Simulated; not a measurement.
# CHN (singlet): PBE0, B3LYP over a scan of the distance C2–H3, 6-31G, part 2 of 2

Gaussian basis; 6-31G, all electrons in the functionals. The steps go on from the part before.

## 12. PBE0, 3.711 Å

Contents of in.yaml:

```yaml
crystal:
  periodic: [false, false, false]
  atoms:
    - {symbol: N, position_ang: [0.000000, 0.000000, -2.000737]}
    - {symbol: C, position_ang: [0.000000, 0.000000, -0.855131]}
    - {symbol: H, position_ang: [0.000000, 0.000000, 2.855869]}
basis:
  gaussian: {orbitals: 6-31G}
magnetization: {spin_polarized: true, initial_magnetization: 0}
hamiltonian: {xc: {name: PBE0}}
output: {orbitals: {seedname: orbitals}}
```

Started as:

```
$ dft run in.yaml --threads 1 --pin off --events-out ev --progress --plain --max-ram 2393MiB
```

Log (excerpt; [...] marks lines left out):

```text
Functional definition: PBE0
  name "PBE0"
  cite "Adamo & Barone, J. Chem. Phys. 110, 6158 (1999) doi:10.1063/1.478522"
  cite "Perdew, Burke & Ernzerhof, Phys. Rev. Lett. 77, 3865 (1996) doi:10.1103/PhysRevLett.77.3865"
  parent pbe
[...]
291 factors; integrals over basis functions are off by at most 2.3e-4 eV
[...]
a density is far from that of the atoms, so the factors are made again for it
312 factors; integrals over basis functions are off by at most 2.0e-4 eV
mean field -2532.35183643 eV, -93.0622134990 hartree, gradient 2.2e-5 eV, S^2 1.006743; 0 other end points of the search recorded, 0 dependent functions left out
reference -2532.35185415 eV, -93.0622141504 hartree; 7, 7 occupied and 13, 13 virtual orbitals, 312 factors
Total energy: -2532.35185415 eV, -93.0622141504 hartree
```

It took 1.3 s on 1 thread of Arm Neoverse V1, shared host.

From the report: ⟨S²⟩ of the determinant 1.007 (pure singlet: 0.00). The determinant is far from a pure spin state, so its energy mixes those of several spin states (harmless only where they are near-degenerate, as at dissociation).

From 1.069 Å: +5.794 eV.

## 13. B3LYP, 0.864 Å

Contents of in.yaml:

```yaml
crystal:
  periodic: [false, false, false]
  atoms:
    - {symbol: N, position_ang: [0.000000, 0.000000, 1.051737]}
    - {symbol: C, position_ang: [0.000000, 0.000000, -0.093869]}
    - {symbol: H, position_ang: [0.000000, 0.000000, -0.957869]}
basis:
  gaussian: {orbitals: 6-31G}
hamiltonian: {xc: {name: B3LYP}}
```

Launched as before.

Log (excerpt; [...] marks lines left out):

```text
Functional definition: B3LYP
  name "B3LYP"
  cite "Stephens, Devlin, Chabalowski & Frisch, J. Phys. Chem. 98, 11623 (1994) doi:10.1021/j100096a001"
  cite "Becke, Phys. Rev. A 38, 3098 (1988) doi:10.1103/PhysRevA.38.3098"
  cite "Lee, Yang & Parr, Phys. Rev. B 37, 785 (1988) doi:10.1103/PhysRevB.37.785"
  cite "Vosko, Wilk & Nusair, Can. J. Phys. 58, 1200 (1980) doi:10.1139/p80-159"
[...]
291 factors; integrals over basis functions are off by at most 2.4e-4 eV
[...]
a density is far from that of the atoms, so the factors are made again for it
313 factors; integrals over basis functions are off by at most 3.6e-5 eV
[...]
mean field -2540.06188794 eV, -93.3455526661 hartree, gradient 7.4e-6 eV, S^2 0.000000; 0 other end points of the search recorded, 0 dependent functions left out
reference -2540.06200132 eV, -93.3455568328 hartree; 7, 7 occupied and 13, 13 virtual orbitals, 313 factors
Total energy: -2540.06200132 eV, -93.3455568328 hartree
```

It took 0.67 s on 1 thread of Arm Neoverse V1, shared host.

## 14. B3LYP, 0.957 Å

Contents of in.yaml:

```yaml
crystal:
  periodic: [false, false, false]
  atoms:
    - {symbol: N, position_ang: [0.000000, 0.000000, 1.082737]}
    - {symbol: C, position_ang: [0.000000, 0.000000, -0.062869]}
    - {symbol: H, position_ang: [0.000000, 0.000000, -1.019869]}
basis:
  gaussian: {orbitals: 6-31G}
hamiltonian: {xc: {name: B3LYP}}
```

The command is unchanged.

Log (excerpt; [...] marks lines left out):

```text
Functional definition: B3LYP
  name "B3LYP"
  cite "Stephens, Devlin, Chabalowski & Frisch, J. Phys. Chem. 98, 11623 (1994) doi:10.1021/j100096a001"
  cite "Becke, Phys. Rev. A 38, 3098 (1988) doi:10.1103/PhysRevA.38.3098"
  cite "Lee, Yang & Parr, Phys. Rev. B 37, 785 (1988) doi:10.1103/PhysRevB.37.785"
  cite "Vosko, Wilk & Nusair, Can. J. Phys. 58, 1200 (1980) doi:10.1139/p80-159"
[...]
291 factors; integrals over basis functions are off by at most 2.1e-4 eV
[...]
a density is far from that of the atoms, so the factors are made again for it
315 factors; integrals over basis functions are off by at most 3.6e-5 eV
[...]
mean field -2541.01064604 eV, -93.3804188831 hartree, gradient 8.7e-6 eV, S^2 0.000000; 0 other end points of the search recorded, 0 dependent functions left out
reference -2541.01076184 eV, -93.3804231386 hartree; 7, 7 occupied and 13, 13 virtual orbitals, 315 factors
Total energy: -2541.01076184 eV, -93.3804231386 hartree
```

Wall time 0.6 s (1 thread of Arm Neoverse V1, shared host).

## 15. B3LYP, 1.069 Å

Contents of in.yaml:

```yaml
crystal:
  periodic: [false, false, false]
  atoms:
    - {symbol: N, position_ang: [0.000000, 0.000000, 1.119979]}
    - {symbol: C, position_ang: [0.000000, 0.000000, -0.025627]}
    - {symbol: H, position_ang: [0.000000, 0.000000, -1.094352]}
basis:
  gaussian: {orbitals: 6-31G}
hamiltonian: {xc: {name: B3LYP}}
```

Same command.

Log (excerpt; [...] marks lines left out):

```text
Functional definition: B3LYP
  name "B3LYP"
  cite "Stephens, Devlin, Chabalowski & Frisch, J. Phys. Chem. 98, 11623 (1994) doi:10.1021/j100096a001"
  cite "Becke, Phys. Rev. A 38, 3098 (1988) doi:10.1103/PhysRevA.38.3098"
  cite "Lee, Yang & Parr, Phys. Rev. B 37, 785 (1988) doi:10.1103/PhysRevB.37.785"
  cite "Vosko, Wilk & Nusair, Can. J. Phys. 58, 1200 (1980) doi:10.1139/p80-159"
[...]
291 factors; integrals over basis functions are off by at most 2.2e-4 eV
[...]
a density is far from that of the atoms, so the factors are made again for it
314 factors; integrals over basis functions are off by at most 3.7e-5 eV
[...]
mean field -2541.30577872 eV, -93.3912648091 hartree, gradient 9.3e-6 eV, S^2 0.000000; 0 other end points of the search recorded, 0 dependent functions left out
reference -2541.30589712 eV, -93.3912691600 hartree; 7, 7 occupied and 13, 13 virtual orbitals, 314 factors
Total energy: -2541.30589712 eV, -93.3912691600 hartree
```

Run time: 0.45 s. Hardware: 1 thread of Arm Neoverse V1, shared host.

## 16. B3LYP, 1.158 Å

Contents of in.yaml:

```yaml
crystal:
  periodic: [false, false, false]
  atoms:
    - {symbol: N, position_ang: [0.000000, 0.000000, -1.149737]}
    - {symbol: C, position_ang: [0.000000, 0.000000, -0.004131]}
    - {symbol: H, position_ang: [0.000000, 0.000000, 1.153869]}
basis:
  gaussian: {orbitals: 6-31G}
hamiltonian: {xc: {name: B3LYP}}
```

Same command.

Log (excerpt; [...] marks lines left out):

```text
Functional definition: B3LYP
  name "B3LYP"
  cite "Stephens, Devlin, Chabalowski & Frisch, J. Phys. Chem. 98, 11623 (1994) doi:10.1021/j100096a001"
  cite "Becke, Phys. Rev. A 38, 3098 (1988) doi:10.1103/PhysRevA.38.3098"
  cite "Lee, Yang & Parr, Phys. Rev. B 37, 785 (1988) doi:10.1103/PhysRevB.37.785"
  cite "Vosko, Wilk & Nusair, Can. J. Phys. 58, 1200 (1980) doi:10.1139/p80-159"
[...]
291 factors; integrals over basis functions are off by at most 2.1e-4 eV
[...]
a density is far from that of the atoms, so the factors are made again for it
314 factors; integrals over basis functions are off by at most 3.7e-5 eV
[...]
mean field -2541.16057125 eV, -93.3859285330 hartree, gradient 8.6e-6 eV, S^2 0.000000; 0 other end points of the search recorded, 0 dependent functions left out
reference -2541.16069115 eV, -93.3859329394 hartree; 7, 7 occupied and 13, 13 virtual orbitals, 314 factors
Total energy: -2541.16069115 eV, -93.3859329394 hartree
```

It took 0.46 s on 1 thread of Arm Neoverse V1, shared host.

From 1.069 Å: +0.145 eV.

## 17. B3LYP, 1.322 Å

Contents of in.yaml:

```yaml
crystal:
  periodic: [false, false, false]
  atoms:
    - {symbol: N, position_ang: [0.000000, 0.000000, -1.204404]}
    - {symbol: C, position_ang: [0.000000, 0.000000, -0.058798]}
    - {symbol: H, position_ang: [0.000000, 0.000000, 1.263202]}
basis:
  gaussian: {orbitals: 6-31G}
hamiltonian: {xc: {name: B3LYP}}
```

Same command.

Log (excerpt; [...] marks lines left out):

```text
Functional definition: B3LYP
  name "B3LYP"
  cite "Stephens, Devlin, Chabalowski & Frisch, J. Phys. Chem. 98, 11623 (1994) doi:10.1021/j100096a001"
  cite "Becke, Phys. Rev. A 38, 3098 (1988) doi:10.1103/PhysRevA.38.3098"
  cite "Lee, Yang & Parr, Phys. Rev. B 37, 785 (1988) doi:10.1103/PhysRevB.37.785"
  cite "Vosko, Wilk & Nusair, Can. J. Phys. 58, 1200 (1980) doi:10.1139/p80-159"
[...]
291 factors; integrals over basis functions are off by at most 1.9e-4 eV
[...]
a density is far from that of the atoms, so the factors are made again for it
314 factors; integrals over basis functions are off by at most 3.7e-5 eV
[...]
mean field -2540.46486645 eV, -93.3603618531 hartree, gradient 6.7e-6 eV, S^2 0.000000; 0 other end points of the search recorded, 0 dependent functions left out
reference -2540.46498831 eV, -93.3603663315 hartree; 7, 7 occupied and 13, 13 virtual orbitals, 314 factors
Total energy: -2540.46498831 eV, -93.3603663315 hartree
```

Wall time 0.58 s (1 thread of Arm Neoverse V1, shared host).

From 1.069 Å: +0.841 eV.

## 18. B3LYP, 1.448 Å

Contents of in.yaml:

```yaml
crystal:
  periodic: [false, false, false]
  atoms:
    - {symbol: N, position_ang: [0.000000, 0.000000, -1.246404]}
    - {symbol: C, position_ang: [0.000000, 0.000000, -0.100798]}
    - {symbol: H, position_ang: [0.000000, 0.000000, 1.347202]}
basis:
  gaussian: {orbitals: 6-31G}
hamiltonian: {xc: {name: B3LYP}}
```

Launched as before.

Log (excerpt; [...] marks lines left out):

```text
Functional definition: B3LYP
  name "B3LYP"
  cite "Stephens, Devlin, Chabalowski & Frisch, J. Phys. Chem. 98, 11623 (1994) doi:10.1021/j100096a001"
  cite "Becke, Phys. Rev. A 38, 3098 (1988) doi:10.1103/PhysRevA.38.3098"
  cite "Lee, Yang & Parr, Phys. Rev. B 37, 785 (1988) doi:10.1103/PhysRevB.37.785"
  cite "Vosko, Wilk & Nusair, Can. J. Phys. 58, 1200 (1980) doi:10.1139/p80-159"
[...]
291 factors; integrals over basis functions are off by at most 2.0e-4 eV
[...]
a density is far from that of the atoms, so the factors are made again for it
314 factors; integrals over basis functions are off by at most 3.7e-5 eV
[...]
mean field -2539.77530922 eV, -93.3350210921 hartree, gradient 6.3e-6 eV, S^2 0.000000; 0 other end points of the search recorded, 0 dependent functions left out
reference -2539.77543280 eV, -93.3350256340 hartree; 7, 7 occupied and 13, 13 virtual orbitals, 314 factors
Total energy: -2539.77543280 eV, -93.3350256340 hartree
```

It took 0.46 s on 1 thread of Arm Neoverse V1, shared host.

From 1.069 Å: +1.530 eV.

## 19. B3LYP, 1.684 Å

Contents of in.yaml:

```yaml
crystal:
  periodic: [false, false, false]
  atoms:
    - {symbol: N, position_ang: [0.000000, 0.000000, 1.325071]}
    - {symbol: C, position_ang: [0.000000, 0.000000, 0.179465]}
    - {symbol: H, position_ang: [0.000000, 0.000000, -1.504535]}
basis:
  gaussian: {orbitals: 6-31G}
magnetization: {spin_polarized: true, initial_magnetization: 0}
hamiltonian: {xc: {name: B3LYP}}
```

The command is unchanged.

Log (excerpt; [...] marks lines left out):

```text
Functional definition: B3LYP
  name "B3LYP"
  cite "Stephens, Devlin, Chabalowski & Frisch, J. Phys. Chem. 98, 11623 (1994) doi:10.1021/j100096a001"
  cite "Becke, Phys. Rev. A 38, 3098 (1988) doi:10.1103/PhysRevA.38.3098"
  cite "Lee, Yang & Parr, Phys. Rev. B 37, 785 (1988) doi:10.1103/PhysRevB.37.785"
  cite "Vosko, Wilk & Nusair, Can. J. Phys. 58, 1200 (1980) doi:10.1139/p80-159"
[...]
291 factors; integrals over basis functions are off by at most 1.9e-4 eV
[...]
a density is far from that of the atoms, so the factors are made again for it
315 factors; integrals over basis functions are off by at most 3.6e-5 eV
[...]
mean field -2538.45957530 eV, -93.2866687625 hartree, gradient 2.2e-5 eV, S^2 0.000000; 0 other end points of the search recorded, 0 dependent functions left out
reference -2538.45970442 eV, -93.2866735078 hartree; 7, 7 occupied and 13, 13 virtual orbitals, 315 factors
Total energy: -2538.45970442 eV, -93.2866735078 hartree
```

It took 0.76 s on 1 thread of Arm Neoverse V1, shared host.

From the report: ⟨S²⟩ of the determinant 0.000 (pure singlet: 0.00).

From 1.069 Å: +2.846 eV.

## 20. B3LYP, 1.999 Å

Contents of in.yaml:

```yaml
crystal:
  periodic: [false, false, false]
  atoms:
    - {symbol: N, position_ang: [0.000000, 0.000000, -1.430071]}
    - {symbol: C, position_ang: [0.000000, 0.000000, -0.284465]}
    - {symbol: H, position_ang: [0.000000, 0.000000, 1.714535]}
basis:
  gaussian: {orbitals: 6-31G}
magnetization: {spin_polarized: true, initial_magnetization: 0}
hamiltonian: {xc: {name: B3LYP}}
```

The command is unchanged.

Log (excerpt; [...] marks lines left out):

```text
Functional definition: B3LYP
  name "B3LYP"
  cite "Stephens, Devlin, Chabalowski & Frisch, J. Phys. Chem. 98, 11623 (1994) doi:10.1021/j100096a001"
  cite "Becke, Phys. Rev. A 38, 3098 (1988) doi:10.1103/PhysRevA.38.3098"
  cite "Lee, Yang & Parr, Phys. Rev. B 37, 785 (1988) doi:10.1103/PhysRevB.37.785"
  cite "Vosko, Wilk & Nusair, Can. J. Phys. 58, 1200 (1980) doi:10.1139/p80-159"
[...]
291 factors; integrals over basis functions are off by at most 1.9e-4 eV
[...]
a density is far from that of the atoms, so the factors are made again for it
311 factors; integrals over basis functions are off by at most 7.9e-5 eV
[...]
mean field -2536.96685699 eV, -93.2318123766 hartree, gradient 1.3e-5 eV, S^2 0.113566; 0 other end points of the search recorded, 0 dependent functions left out
reference -2536.96699825 eV, -93.2318175676 hartree; 7, 7 occupied and 13, 13 virtual orbitals, 311 factors
Total energy: -2536.96699825 eV, -93.2318175676 hartree
```

Wall time 1 s (1 thread of Arm Neoverse V1, shared host).

From the report: ⟨S²⟩ of the determinant 0.114 (pure singlet: 0.00).

From 1.069 Å: +4.339 eV.

## 21. B3LYP, 2.384 Å

Contents of in.yaml:

```yaml
crystal:
  periodic: [false, false, false]
  atoms:
    - {symbol: N, position_ang: [0.000000, 0.000000, -1.558404]}
    - {symbol: C, position_ang: [0.000000, 0.000000, -0.412798]}
    - {symbol: H, position_ang: [0.000000, 0.000000, 1.971202]}
basis:
  gaussian: {orbitals: 6-31G}
magnetization: {spin_polarized: true, initial_magnetization: 0}
hamiltonian: {xc: {name: B3LYP}}
```

Same command.

Log (excerpt; [...] marks lines left out):

```text
Functional definition: B3LYP
  name "B3LYP"
  cite "Stephens, Devlin, Chabalowski & Frisch, J. Phys. Chem. 98, 11623 (1994) doi:10.1021/j100096a001"
  cite "Becke, Phys. Rev. A 38, 3098 (1988) doi:10.1103/PhysRevA.38.3098"
  cite "Lee, Yang & Parr, Phys. Rev. B 37, 785 (1988) doi:10.1103/PhysRevB.37.785"
  cite "Vosko, Wilk & Nusair, Can. J. Phys. 58, 1200 (1980) doi:10.1139/p80-159"
[...]
291 factors; integrals over basis functions are off by at most 1.9e-4 eV
[...]
a density is far from that of the atoms, so the factors are made again for it
309 factors; integrals over basis functions are off by at most 1.1e-4 eV
mean field -2536.02938618 eV, -93.1973609595 hartree, gradient 1.9e-5 eV, S^2 0.641792; 0 other end points of the search recorded, 0 dependent functions left out
reference -2536.02954102 eV, -93.1973666501 hartree; 7, 7 occupied and 13, 13 virtual orbitals, 309 factors
Total energy: -2536.02954102 eV, -93.1973666501 hartree
```

Run time: 1.4 s. Hardware: 1 thread of Arm Neoverse V1, shared host.

From the report: ⟨S²⟩ of the determinant 0.642 (pure singlet: 0.00). The determinant is far from a pure spin state, so its energy mixes those of several spin states (harmless only where they are near-degenerate, as at dissociation).

From 1.069 Å: +5.276 eV.

## 22. B3LYP, 2.847 Å

Contents of in.yaml:

```yaml
crystal:
  periodic: [false, false, false]
  atoms:
    - {symbol: N, position_ang: [0.000000, 0.000000, -1.712737]}
    - {symbol: C, position_ang: [0.000000, 0.000000, -0.567131]}
    - {symbol: H, position_ang: [0.000000, 0.000000, 2.279869]}
basis:
  gaussian: {orbitals: 6-31G}
magnetization: {spin_polarized: true, initial_magnetization: 0}
hamiltonian: {xc: {name: B3LYP}}
```

Launched as before.

Log (excerpt; [...] marks lines left out):

```text
Functional definition: B3LYP
  name "B3LYP"
  cite "Stephens, Devlin, Chabalowski & Frisch, J. Phys. Chem. 98, 11623 (1994) doi:10.1021/j100096a001"
  cite "Becke, Phys. Rev. A 38, 3098 (1988) doi:10.1103/PhysRevA.38.3098"
  cite "Lee, Yang & Parr, Phys. Rev. B 37, 785 (1988) doi:10.1103/PhysRevB.37.785"
  cite "Vosko, Wilk & Nusair, Can. J. Phys. 58, 1200 (1980) doi:10.1139/p80-159"
[...]
291 factors; integrals over basis functions are off by at most 1.9e-4 eV
[...]
a density is far from that of the atoms, so the factors are made again for it
309 factors; integrals over basis functions are off by at most 9.9e-5 eV
mean field -2535.64119057 eV, -93.1830950341 hartree, gradient 2.0e-5 eV, S^2 0.884900; 0 other end points of the search recorded, 0 dependent functions left out
reference -2535.64135482 eV, -93.1831010704 hartree; 7, 7 occupied and 13, 13 virtual orbitals, 309 factors
Total energy: -2535.64135482 eV, -93.1831010704 hartree
```

Wall time 1.3 s (1 thread of Arm Neoverse V1, shared host).

From the report: ⟨S²⟩ of the determinant 0.885 (pure singlet: 0.00). The determinant is far from a pure spin state, so its energy mixes those of several spin states (harmless only where they are near-degenerate, as at dissociation).

From 1.069 Å: +5.665 eV.

## 23. B3LYP, 3.711 Å

Contents of in.yaml:

```yaml
crystal:
  periodic: [false, false, false]
  atoms:
    - {symbol: N, position_ang: [0.000000, 0.000000, -2.000737]}
    - {symbol: C, position_ang: [0.000000, 0.000000, -0.855131]}
    - {symbol: H, position_ang: [0.000000, 0.000000, 2.855869]}
basis:
  gaussian: {orbitals: 6-31G}
magnetization: {spin_polarized: true, initial_magnetization: 0}
hamiltonian: {xc: {name: B3LYP}}
```

Launched as before.

Log (excerpt; [...] marks lines left out):

```text
Functional definition: B3LYP
  name "B3LYP"
  cite "Stephens, Devlin, Chabalowski & Frisch, J. Phys. Chem. 98, 11623 (1994) doi:10.1021/j100096a001"
  cite "Becke, Phys. Rev. A 38, 3098 (1988) doi:10.1103/PhysRevA.38.3098"
  cite "Lee, Yang & Parr, Phys. Rev. B 37, 785 (1988) doi:10.1103/PhysRevB.37.785"
  cite "Vosko, Wilk & Nusair, Can. J. Phys. 58, 1200 (1980) doi:10.1139/p80-159"
[...]
291 factors; integrals over basis functions are off by at most 2.3e-4 eV
[...]
a density is far from that of the atoms, so the factors are made again for it
312 factors; integrals over basis functions are off by at most 2.0e-4 eV
mean field -2535.47566384 eV, -93.1770120391 hartree, gradient 1.5e-5 eV, S^2 0.995766; 0 other end points of the search recorded, 0 dependent functions left out
reference -2535.47584849 eV, -93.1770188246 hartree; 7, 7 occupied and 13, 13 virtual orbitals, 312 factors
Total energy: -2535.47584849 eV, -93.1770188246 hartree
```

Wall time 1.4 s (1 thread of Arm Neoverse V1, shared host).

From the report: ⟨S²⟩ of the determinant 0.996 (pure singlet: 0.00). The determinant is far from a pure spin state, so its energy mixes those of several spin states (harmless only where they are near-degenerate, as at dissociation).

From 1.069 Å: +5.830 eV.

## 24. The comparison

The yardstick is full CI for this spin, exact in this basis with these frozen cores. It comes from earlier runs at the same points. Energies in eV, counted from 1.069 Å; blanks weren't run or aren't comparable.

| level | 0.864 Å | 0.957 Å | 1.069 Å | 1.158 Å | 1.322 Å | 1.448 Å | 1.684 Å | 1.999 Å | 2.384 Å | 2.847 Å | 3.711 Å |
| --- | --- | --- | --- | --- | --- | --- | --- | --- | --- | --- | --- |
| FCI | 1.318 | 0.331 | 0.000 | 0.119 | 0.761 | 1.400 | 2.584 | 3.820 | 4.677 | 5.060 | 5.183 |
| PBE0 | 1.256 | 0.299 | 0.000 | 0.147 | 0.854 | 1.556 | 2.905 | 4.445 | 5.325 | 5.666 | 5.794 |
| B3LYP | 1.244 | 0.295 | 0.000 | 0.145 | 0.841 | 1.530 | 2.846 | 4.339 | 5.276 | 5.665 | 5.830 |

Largest miss and mean time a point (FCI took 2.1 min a point; shared hosts):

| level | largest miss (eV) | where | time a point |
| --- | --- | --- | --- |
| PBE0 | +0.648 | 2.384 Å | 0.77 s |
| B3LYP | +0.647 | 3.711 Å | 0.83 s |

## 25. Results

This closing draws on all 2 parts.

| quantity | value |
| --- | --- |
| span of the FCI curve | 5.183 eV |
| largest miss, PBE0 | +0.648 eV (2.384 Å) |
| largest miss, B3LYP | +0.647 eV (3.711 Å) |

What this shows: All of them stay within 0.648 eV of the yardstick, too close to rank. PBE0, B3LYP clearly break the spin symmetry at some points (⟨S²⟩ up to 1.01 above the pure value), so energy there is bought with a mixed spin. Functionals and the yardstick converge differently with the basis, so part of each miss in 6-31G is the basis.
